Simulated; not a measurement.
# BNH (quartet): wave-function methods side by side at distance N2–H3 = 0.832 Å, 6-31G

Aim: climb from Hartree-Fock through coupled cluster and multireference methods for BNH (quartet) at one geometry and basis, and see what each rung misses.

The runs use an electronic-structure code, Gaussian basis; 6-31G, core rule «outside noble gas», up to 2 orbitals frozen.

Plan: UHF; CCSD(T) on ROHF; CCSD(T) on UHF; BCCD(T) on ROHF; CISD; CCSDT(Q) on ROHF; CCSDT(Q) on UHF; CCSDTQ on ROHF; CASSCF and MRCISD+Q, 5 electrons in 5 orbitals; CASSCF and NEVPT2, 5 electrons in 5 orbitals; CASSCF and MRCISD+Q, 9 electrons in 9 orbitals; CASSCF and NEVPT2, 9 electrons in 9 orbitals; Full CI.

20 further runs of the same task are left out: 1 for a mislabelled method, 1 for a known fault of the program, 12 that didn't finish, 6 set aside as unsound or not needed.

## Step 1: The geometry

The geometry derives from a PBE0/def2-TZVP stationary point (not a proven minimum). One bond is set to the value named and the two fragments are kept rigid.

3 atoms, charge 0, spin multiplicity 4.

Atoms are counted from 1 here; the program's logs count them from 0.

Bond lengths: B1–N2 1.465 Å, N2–H3 0.832 Å. Angles: B1–N2–H3 111.7°.

Geometry (Å):

```xyz
3
charge 0, multiplicity 4
B     0.00000    0.08648    0.85997
N     0.00000   -0.11089   -0.59173
H     0.00000    0.61344   -1.00108
```

In the tables R marks a restricted open-shell determinant and U an unrestricted one; 'valence' is the active space of 9 electrons in 9 orbitals; 'pair' is the active space of 5 electrons in 5 orbitals; energies count from the table's Hartree-Fock row.

## Step 2: UHF

File in.yaml:

```yaml
crystal:
  periodic: [false, false, false]
  atoms:
    - {symbol: B, position_ang: [0.000000, 0.086478, 0.859974]}
    - {symbol: N, position_ang: [0.000000, -0.110891, -0.591728]}
    - {symbol: H, position_ang: [0.000000, 0.613440, -1.001078]}
basis:
  gaussian: {orbitals: 6-31G}
magnetization: {spin_polarized: true, initial_magnetization: 3}
hamiltonian: {xc: hf}
output: {orbitals: {seedname: orbitals}}
```

Run with:

```console
> dft run in.yaml --threads 1 --pin off --events-out ev --progress --plain --max-ram 2393MiB
```

The log of the run:

```text
Functional definition: HF
  name "HF"
  cite "Fock, Z. Phys. 61, 126 (1930) doi:10.1007/BF01340294"
  parent pbe
  exchange = exact_x
  correlation = 0
290 factors; integrals over basis functions are off by at most 2.5e-4 eV
mean field evaluation 1: about -2160.4958 eV, gradient 1.1e1 eV
mean field evaluation 2: about -2160.4992 eV, gradient 1.1e1 eV
mean field evaluation 4: about -2161.8940 eV, gradient 2.3e0 eV
mean field evaluation 8: about -2162.0485 eV, gradient 3.7e-2 eV
mean field evaluation 16: about -2162.0486 eV, gradient 2.0e-1 eV
mean field evaluation 32: about -2162.0496 eV, gradient 7.8e-6 eV
mean field evaluation 64: about -2162.0338 eV, gradient 1.6e-1 eV
mean field evaluation 96: about -2160.7911 eV, gradient 1.7e0 eV
mean field evaluation 128: about -2161.3671 eV, gradient 1.3e0 eV
mean field evaluation 160: about -2161.3445 eV, gradient 2.3e0 eV
mean field -2162.04959882 eV, -79.4538572667 hartree, gradient 7.8e-6 eV, S^2 3.754099; 6 other end points of the search recorded, 0 dependent functions left out
reference -2162.04959882 eV, -79.4538572667 hartree; 8, 5 occupied and 12, 15 virtual orbitals, 290 factors
Total energy: -2162.04959882 eV, -79.4538572667 hartree
```

Run time: 0.24 s. Hardware: 1 thread of Arm Neoverse V1, shared host.

From the report: ⟨S²⟩ of the determinant 3.754 (pure quartet: 3.75).

## Step 3: CCSD(T) on ROHF

in.yaml, as its differences from that of step 2:

```diff
@@ -8,4 +8,3 @@
   gaussian: {orbitals: 6-31G}
-magnetization: {spin_polarized: true, initial_magnetization: 3}
-hamiltonian: {xc: hf}
-output: {orbitals: {seedname: orbitals}}
+magnetization: {spin_polarized: false, initial_magnetization: 3}
+correlation: {method: ccsd_t, electrons: outside_noble_gas}
```

Same command.

The log of the run (excerpt; [...] marks lines left out):

```text
Functional definition: HF
  name "HF"
  cite "Fock, Z. Phys. 61, 126 (1930) doi:10.1007/BF01340294"
  parent pbe
[...]
290 factors; integrals over basis functions are off by at most 2.5e-4 eV
[...]
mean field -2161.99930064 eV, -79.4520088429 hartree, gradient 1.2e-7 eV, S^2 3.750000; 16 other end points of the search recorded, 0 dependent functions left out
[...]
determinant -2161.99930064 eV, -79.4520088429 hartree, with singles and doubles -2165.06743752 eV, -79.5647607936 hartree
determinant -2161.99900992 eV, -79.4519981591 hartree, with singles and doubles -2165.06590885 eV, -79.5647046159 hartree
determinant -2161.73352983 eV, -79.4422419458 hartree, with singles and doubles -2164.81648332 eV, -79.5555383965 hartree
determinant -2161.42511371 eV, -79.4309078623 hartree, with singles and doubles -2164.63444862 eV, -79.5488487450 hartree
[...]
determinant -2161.99930064 eV, -79.4520088429 hartree, with singles and doubles -2165.07004512 eV, -79.5648566211 hartree
determinant -2161.99900992 eV, -79.4519981591 hartree, with singles and doubles -2165.06849631 eV, -79.5647997033 hartree
determinant -2161.73352983 eV, -79.4422419458 hartree, with singles and doubles -2164.84976672 eV, -79.5567615391 hartree
determinant -2161.42511371 eV, -79.4309078623 hartree, with singles and doubles -2164.68726481 eV, -79.5507897039 hartree
[...]
2 core orbitals not correlated: weight in the atoms' cores, before any rotation towards them, 1.000 or more for the frozen orbitals, at most 0.000 for the correlated occupied ones
reference -2161.99930064 eV, -79.4520088429 hartree; 6, 3 occupied and 12, 15 virtual orbitals, 290 factors
second order -2.58261580 eV of doubles, -0.03130146 eV of singles
cycle   1  -3.07074653 eV  change   -2.1e-6 eV  update   4.8e-6
perturbative correction -0.05994099 eV, -0.0022027906 hartree
Total energy: -2165.12998816 eV, -79.5670594871 hartree
```

It took 1 s on 1 thread of Arm Neoverse V1, shared host.

From the report: correlation -3.1307 eV; T1 0.026; largest double amplitude 0.04.

## Step 4: CCSD(T) on UHF

in.yaml, as its differences from that of step 3:

```diff
@@ -8,3 +8,3 @@
   gaussian: {orbitals: 6-31G}
-magnetization: {spin_polarized: false, initial_magnetization: 3}
+magnetization: {spin_polarized: true, initial_magnetization: 3}
 correlation: {method: ccsd_t, electrons: outside_noble_gas}
```

The command is unchanged.

The log of the run (excerpt; [...] marks lines left out):

```text
Functional definition: HF
  name "HF"
  cite "Fock, Z. Phys. 61, 126 (1930) doi:10.1007/BF01340294"
  parent pbe
[...]
290 factors; integrals over basis functions are off by at most 2.5e-4 eV
[...]
mean field -2162.04959882 eV, -79.4538572667 hartree, gradient 2.5e-6 eV, S^2 3.754099; 18 other end points of the search recorded, 0 dependent functions left out
determinant -2162.04959882 eV, -79.4538572667 hartree, with singles and doubles -2165.06954968 eV, -79.5648384138 hartree
determinant -2162.04838975 eV, -79.4538128342 hartree, with singles and doubles -2165.06714038 eV, -79.5647498738 hartree
determinant -2161.79036122 eV, -79.4443304605 hartree, with singles and doubles -2164.81734441 eV, -79.5555700413 hartree
determinant -2161.45132751 eV, -79.4318712017 hartree, with singles and doubles -2164.63562997 eV, -79.5488921587 hartree
determinant -2160.48993567 eV, -79.3965407032 hartree, with singles and doubles -2163.40467769 eV, -79.5036554968 hartree
determinant -2162.04959882 eV, -79.4538572667 hartree, with singles and doubles -2165.07163129 eV, -79.5649149118 hartree
determinant -2162.04838975 eV, -79.4538128342 hartree, with singles and doubles -2165.06959680 eV, -79.5648401455 hartree
determinant -2161.79036122 eV, -79.4443304605 hartree, with singles and doubles -2164.84975383 eV, -79.5567610655 hartree
determinant -2161.45132751 eV, -79.4318712017 hartree, with singles and doubles -2164.68865525 eV, -79.5508408017 hartree
2 core orbitals not correlated: weight in the atoms' cores, before any rotation towards them, 1.000 or more for the frozen orbitals, at most 0.000 for the correlated occupied ones
reference -2162.04959882 eV, -79.4538572667 hartree; 6, 3 occupied and 12, 15 virtual orbitals, 290 factors
second order -2.57130336 eV of doubles, -0.00000000 eV of singles
cycle   1  -3.02203240 eV  change    7.6e-8 eV  update   2.0e-6
perturbative correction -0.05920377 eV, -0.0021756983 hartree
Total energy: -2165.13083498 eV, -79.5670906073 hartree
```

Wall time 0.96 s (1 thread of Arm Neoverse V1, shared host).

From the report: ⟨S²⟩ of the determinant 3.754 (pure quartet: 3.75); correlation -3.0812 eV; T1 0.023; largest double amplitude 0.04.

## Step 5: BCCD(T) on ROHF

in.yaml, as its differences from that of step 4:

```diff
@@ -8,3 +8,3 @@
   gaussian: {orbitals: 6-31G}
-magnetization: {spin_polarized: true, initial_magnetization: 3}
-correlation: {method: ccsd_t, electrons: outside_noble_gas}
+magnetization: {spin_polarized: false, initial_magnetization: 3}
+correlation: {method: bccd_t, electrons: outside_noble_gas}
```

The command is unchanged.

The log of the run (excerpt; [...] marks lines left out):

```text
Functional definition: HF
  name "HF"
  cite "Fock, Z. Phys. 61, 126 (1930) doi:10.1007/BF01340294"
  parent pbe
[...]
290 factors; integrals over basis functions are off by at most 2.5e-4 eV
[...]
mean field -2161.99930064 eV, -79.4520088429 hartree, gradient 1.2e-7 eV, S^2 3.750000; 16 other end points of the search recorded, 0 dependent functions left out
[...]
determinant -2161.99930064 eV, -79.4520088429 hartree, with singles and doubles -2165.06743752 eV, -79.5647607936 hartree
determinant -2161.99900992 eV, -79.4519981591 hartree, with singles and doubles -2165.06590885 eV, -79.5647046159 hartree
determinant -2161.73352983 eV, -79.4422419458 hartree, with singles and doubles -2164.81648332 eV, -79.5555383965 hartree
determinant -2161.42511371 eV, -79.4309078623 hartree, with singles and doubles -2164.63444862 eV, -79.5488487450 hartree
[...]
determinant -2161.99930064 eV, -79.4520088429 hartree, with singles and doubles -2165.07004512 eV, -79.5648566211 hartree
determinant -2161.99900992 eV, -79.4519981591 hartree, with singles and doubles -2165.06849631 eV, -79.5647997033 hartree
determinant -2161.73352983 eV, -79.4422419458 hartree, with singles and doubles -2164.84976672 eV, -79.5567615391 hartree
determinant -2161.42511371 eV, -79.4309078623 hartree, with singles and doubles -2164.68726481 eV, -79.5507897039 hartree
[...]
2 core orbitals not correlated: weight in the atoms' cores, before any rotation towards them, 1.000 or more for the frozen orbitals, at most 0.000 for the correlated occupied ones
reference -2161.99930064 eV, -79.4520088429 hartree; 6, 3 occupied and 12, 15 virtual orbitals, 290 factors
second order -2.58261580 eV of doubles, -0.03130146 eV of singles
cycle   1  -3.06229617 eV  change    8.4e-3 eV  update   9.5e-3
[...]
cycle  24  -3.05922783 eV  change   -5.4e-7 eV  update   1.8e-6
perturbative correction -0.07037971 eV, -0.0025864068 hartree
Total energy: -2165.12890818 eV, -79.5670197987 hartree
```

It took 1.2 s on 1 thread of Arm Neoverse V1, shared host.

From the report: correlation -3.1296 eV; largest double amplitude 0.04.

## Step 6: CISD

in.yaml, as its differences from that of step 5:

```diff
@@ -9,2 +9,2 @@
 magnetization: {spin_polarized: false, initial_magnetization: 3}
-correlation: {method: bccd_t, electrons: outside_noble_gas}
+correlation: {active_space: {ras: {orbitals: [3, 3, 12], electrons: 9, max_holes: 2, max_particles: 2}, fixed_orbitals: true}}
```

Same command.

The log of the run:

```text
Functional definition: HF
  name "HF"
  cite "Fock, Z. Phys. 61, 126 (1930) doi:10.1007/BF01340294"
  parent pbe
  exchange = exact_x
  correlation = 0
290 factors; integrals over basis functions are off by at most 2.5e-4 eV
mean field evaluation 1: about -2160.5716 eV, gradient 1.3e1 eV
mean field evaluation 2: about -2160.5734 eV, gradient 1.3e1 eV
mean field evaluation 4: about -2161.9669 eV, gradient 1.8e0 eV
mean field evaluation 8: about -2161.9990 eV, gradient 1.3e-3 eV
mean field evaluation 16: about -2161.9992 eV, gradient 7.0e-2 eV
mean field evaluation 32: about -2161.9987 eV, gradient 1.5e-1 eV
mean field evaluation 64: about -2161.9991 eV, gradient 1.7e-1 eV
mean field evaluation 96: about -2161.9993 eV, gradient 5.5e-2 eV
mean field -2161.99930064 eV, -79.4520088429 hartree, gradient 1.2e-7 eV, S^2 3.750000; 14 other end points of the search recorded, 0 dependent functions left out
reference -2161.99930064 eV, -79.4520088429 hartree; 8, 5 occupied and 12, 15 virtual orbitals, 290 factors
state -2164.97686651 eV, -79.5614323701 hartree
Total energy: -2164.97686651 eV, -79.5614323701 hartree
```

Wall time 0.63 s (1 thread of Arm Neoverse V1, shared host).

From the report: 17,785 determinants.

## Step 7: CCSDT(Q) on ROHF

in.yaml, as its differences from that of step 6:

```diff
@@ -9,2 +9,2 @@
 magnetization: {spin_polarized: false, initial_magnetization: 3}
-correlation: {active_space: {ras: {orbitals: [3, 3, 12], electrons: 9, max_holes: 2, max_particles: 2}, fixed_orbitals: true}}
+correlation: {method: ccsdt_q, electrons: outside_noble_gas}
```

Same command.

The log of the run (excerpt; [...] marks lines left out):

```text
Functional definition: HF
  name "HF"
  cite "Fock, Z. Phys. 61, 126 (1930) doi:10.1007/BF01340294"
  parent pbe
[...]
459 factors; integrals over basis functions are off by at most 1.2e-7 eV
[...]
mean field -2161.99933769 eV, -79.4520102044 hartree, gradient 1.2e-7 eV, S^2 3.750000; 16 other end points of the search recorded, 0 dependent functions left out
[...]
determinant -2161.99933769 eV, -79.4520102044 hartree, with singles and doubles -2165.06748361 eV, -79.5647624872 hartree
determinant -2161.99904715 eV, -79.4519995270 hartree, with singles and doubles -2165.06595588 eV, -79.5647063440 hartree
determinant -2161.73356070 eV, -79.4422430803 hartree, with singles and doubles -2164.81652036 eV, -79.5555397578 hartree
determinant -2161.42516232 eV, -79.4309096487 hartree, with singles and doubles -2164.63450331 eV, -79.5488507546 hartree
[...]
determinant -2161.99933769 eV, -79.4520102044 hartree, with singles and doubles -2165.07009165 eV, -79.5648583308 hartree
determinant -2161.99904715 eV, -79.4519995270 hartree, with singles and doubles -2165.06854314 eV, -79.5648014242 hartree
determinant -2161.73356070 eV, -79.4422430803 hartree, with singles and doubles -2164.84980408 eV, -79.5567629121 hartree
determinant -2161.42516232 eV, -79.4309096487 hartree, with singles and doubles -2164.68731680 eV, -79.5507916147 hartree
[...]
2 core orbitals not correlated: weight in the atoms' cores, before any rotation towards them, 1.000 or more for the frozen orbitals, at most 0.000 for the correlated occupied ones
reference -2161.99933769 eV, -79.4520102044 hartree; 6, 3 occupied and 12, 15 virtual orbitals, 459 factors
second order -2.58264996 eV of doubles, -0.03130186 eV of singles
cycle   1  -2.88493871 eV  change   -2.7e-1 eV  update   5.8e-2
[...]
cycle  56  -3.14625160 eV  change   -5.1e-8 eV  update   1.0e-6
perturbative correction -0.00480261 eV, -0.0001764927 hartree
Total energy: -2165.15039191 eV, -79.5678093109 hartree
```

Wall time 3.4 s (1 thread of Arm Neoverse V1, shared host).

From the report: correlation -3.1511 eV; T1 0.031; largest double amplitude 0.08.

## Step 8: CCSDT(Q) on UHF

in.yaml, as its differences from that of step 7:

```diff
@@ -8,3 +8,3 @@
   gaussian: {orbitals: 6-31G}
-magnetization: {spin_polarized: false, initial_magnetization: 3}
+magnetization: {spin_polarized: true, initial_magnetization: 3}
 correlation: {method: ccsdt_q, electrons: outside_noble_gas}
```

Same command.

The log of the run (excerpt; [...] marks lines left out):

```text
Functional definition: HF
  name "HF"
  cite "Fock, Z. Phys. 61, 126 (1930) doi:10.1007/BF01340294"
  parent pbe
[...]
459 factors; integrals over basis functions are off by at most 1.2e-7 eV
[...]
mean field -2162.04963688 eV, -79.4538586653 hartree, gradient 2.5e-6 eV, S^2 3.754100; 19 other end points of the search recorded, 0 dependent functions left out
determinant -2162.04963688 eV, -79.4538586653 hartree, with singles and doubles -2165.06959565 eV, -79.5648401034 hartree
determinant -2162.04842821 eV, -79.4538142476 hartree, with singles and doubles -2165.06718714 eV, -79.5647515922 hartree
determinant -2161.79039256 eV, -79.4443316123 hartree, with singles and doubles -2164.81738137 eV, -79.5555713996 hartree
determinant -2161.45137686 eV, -79.4318730151 hartree, with singles and doubles -2164.63568486 eV, -79.5488941760 hartree
[...]
determinant -2162.04963688 eV, -79.4538586653 hartree, with singles and doubles -2165.07167533 eV, -79.5649165300 hartree
determinant -2162.04842821 eV, -79.4538142476 hartree, with singles and doubles -2165.06964364 eV, -79.5648418670 hartree
determinant -2161.79039256 eV, -79.4443316123 hartree, with singles and doubles -2164.84979045 eV, -79.5567624113 hartree
determinant -2161.45137686 eV, -79.4318730151 hartree, with singles and doubles -2164.68870588 eV, -79.5508426625 hartree
2 core orbitals not correlated: weight in the atoms' cores, before any rotation towards them, 1.000 or more for the frozen orbitals, at most 0.000 for the correlated occupied ones
reference -2162.04963688 eV, -79.4538586653 hartree; 6, 3 occupied and 12, 15 virtual orbitals, 459 factors
second order -2.57133671 eV of doubles, -0.00000000 eV of singles
cycle   1  -2.83770357 eV  change   -2.7e-1 eV  update   5.8e-2
[...]
cycle  54  -3.09642080 eV  change    1.2e-7 eV  update   5.5e-7
perturbative correction -0.00548953 eV, -0.0002017366 hartree
Total energy: -2165.15154721 eV, -79.5678517676 hartree
```

Wall time 3.2 s (1 thread of Arm Neoverse V1, shared host).

From the report: ⟨S²⟩ of the determinant 3.754 (pure quartet: 3.75); correlation -3.1019 eV; T1 0.035; largest double amplitude 0.08.

## Step 9: CCSDTQ on ROHF

in.yaml, as its differences from that of step 8:

```diff
@@ -8,3 +8,3 @@
   gaussian: {orbitals: 6-31G}
-magnetization: {spin_polarized: true, initial_magnetization: 3}
-correlation: {method: ccsdt_q, electrons: outside_noble_gas}
+magnetization: {spin_polarized: false, initial_magnetization: 3}
+correlation: {method: ccsdtq, electrons: outside_noble_gas}
```

Same command.

The log of the run (excerpt; [...] marks lines left out):

```text
Functional definition: HF
  name "HF"
  cite "Fock, Z. Phys. 61, 126 (1930) doi:10.1007/BF01340294"
  parent pbe
[...]
459 factors; integrals over basis functions are off by at most 1.2e-7 eV
[...]
mean field -2161.99933769 eV, -79.4520102044 hartree, gradient 1.2e-7 eV, S^2 3.750000; 16 other end points of the search recorded, 0 dependent functions left out
[...]
determinant -2161.99933769 eV, -79.4520102044 hartree, with singles and doubles -2165.06748361 eV, -79.5647624872 hartree
determinant -2161.99904715 eV, -79.4519995270 hartree, with singles and doubles -2165.06595588 eV, -79.5647063440 hartree
determinant -2161.73356070 eV, -79.4422430803 hartree, with singles and doubles -2164.81652036 eV, -79.5555397578 hartree
determinant -2161.42516232 eV, -79.4309096487 hartree, with singles and doubles -2164.63450331 eV, -79.5488507546 hartree
[...]
determinant -2161.99933769 eV, -79.4520102044 hartree, with singles and doubles -2165.07009165 eV, -79.5648583308 hartree
determinant -2161.99904715 eV, -79.4519995270 hartree, with singles and doubles -2165.06854314 eV, -79.5648014242 hartree
determinant -2161.73356070 eV, -79.4422430803 hartree, with singles and doubles -2164.84980408 eV, -79.5567629121 hartree
determinant -2161.42516232 eV, -79.4309096487 hartree, with singles and doubles -2164.68731680 eV, -79.5507916147 hartree
[...]
2 core orbitals not correlated: weight in the atoms' cores, before any rotation towards them, 1.000 or more for the frozen orbitals, at most 0.000 for the correlated occupied ones
reference -2161.99933769 eV, -79.4520102044 hartree; 6, 3 occupied and 12, 15 virtual orbitals, 459 factors
second order -2.58264996 eV of doubles, -0.03130186 eV of singles
cycle   1  -2.88493871 eV  change   -2.7e-1 eV  update   5.9e-2
[...]
cycle  62  -3.15137386 eV  change   -2.0e-7 eV  update   1.1e-6
Total energy: -2165.15071155 eV, -79.5678210577 hartree
```

Run time: 91 s. Hardware: 1 thread of Arm Neoverse V1, shared host.

From the report: correlation -3.1514 eV; T1 0.040; largest double amplitude 0.09.

## Step 10: CASSCF and MRCISD+Q, 5 electrons in 5 orbitals

in.yaml, as its differences from that of step 9:

```diff
@@ -9,2 +9,2 @@
 magnetization: {spin_polarized: false, initial_magnetization: 3}
-correlation: {method: ccsdtq, electrons: outside_noble_gas}
+correlation: {method: fic_mrcisd_q, electrons: outside_noble_gas, active_space: {window: {electrons: 5, orbitals: 5}}}
```

Launched as before.

The log of the run (excerpt; [...] marks lines left out):

```text
Functional definition: HF
  name "HF"
  cite "Fock, Z. Phys. 61, 126 (1930) doi:10.1007/BF01340294"
  parent pbe
[...]
290 factors; integrals over basis functions are off by at most 2.5e-4 eV
[...]
mean field -2161.99930064 eV, -79.4520088429 hartree, gradient 4.0e-6 eV, S^2 3.750000; 14 other end points of the search recorded, 0 dependent functions left out
reference -2161.99900992 eV, -79.4519981591 hartree; 8, 5 occupied and 12, 15 virtual orbitals, 290 factors
state -2162.43249578 eV, -79.4679284706 hartree
contracted CI cycle   1: correlation 0.00000000 eV, 0.0000000000 hartree, residual 1.36e1 eV
contracted CI cycle   2: correlation -2.39953149 eV, -0.0881811557 hartree, residual 2.73e0 eV
contracted CI cycle   3: correlation -2.53551283 eV, -0.0931783780 hartree, residual 8.39e-1 eV
contracted CI cycle   4: correlation -2.55135003 eV, -0.0937603844 hartree, residual 3.34e-1 eV
contracted CI cycle   5: correlation -2.55408383 eV, -0.0938608495 hartree, residual 1.43e-1 eV
contracted CI cycle   6: correlation -2.55459061 eV, -0.0938794732 hartree, residual 5.89e-2 eV
contracted CI cycle   7: correlation -2.55468941 eV, -0.0938831042 hartree, residual 2.98e-2 eV
contracted CI cycle   8: correlation -2.55471762 eV, -0.0938841409 hartree, residual 1.68e-2 eV
contracted CI cycle   9: correlation -2.55472635 eV, -0.0938844618 hartree, residual 9.56e-3 eV
contracted CI cycle  10: correlation -2.55472899 eV, -0.0938845586 hartree, residual 4.82e-3 eV
contracted CI cycle  11: correlation -2.55472959 eV, -0.0938845806 hartree, residual 2.14e-3 eV
contracted CI cycle  12: correlation -2.55472972 eV, -0.0938845856 hartree, residual 1.13e-3 eV
state -2162.43249578 eV, -79.4679284706 hartree; corrected -2165.10966729 eV, -79.5663127089 hartree
Total energy: -2165.10966729 eV, -79.5663127089 hartree
```

Wall time 1.1 s (1 thread of Arm Neoverse V1, shared host).

From the report: 25 determinants; active occupations 1.98, 1.00, 1.00, 1.00, 0.02.

(Part 1 of 2 ends here.)
